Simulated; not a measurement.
Rock-salt NbC, treated with r²SCAN (PAW).

Run with plane-wave cutoff 600 eV, 16×16×16 k mesh, Fermi–Dirac smearing 0.1 eV, finite displacements, no spin polarisation, scalar-relativistic PAW data made under PBE.

Cell (relaxed at this level):

```
NbC
1.0
    0.00000     2.24083     2.24083
    2.24083     0.00000     2.24083
    2.24083     2.24083     0.00000
Nb C
1 1
Cartesian
  0.00000   0.00000   0.00000
  2.24083   2.24083   2.24083
```

### Question
Predict the zone-centre TO phonon frequency.

### Answer

* **zone-centre TO phonon frequency**: 512 cm⁻¹

Measured, for comparison: zone-centre TO phonon frequency 557 cm⁻¹ (temperature not stated, not corrected to a static lattice, Gamma LTO (metal, TO = LO); as tabulated in Savrasov (1996), arXiv:cond-mat/9604125). Computed (rounded) less measured: zone-centre TO phonon frequency -8 %.

Computing time: roughly 13 core-minutes.
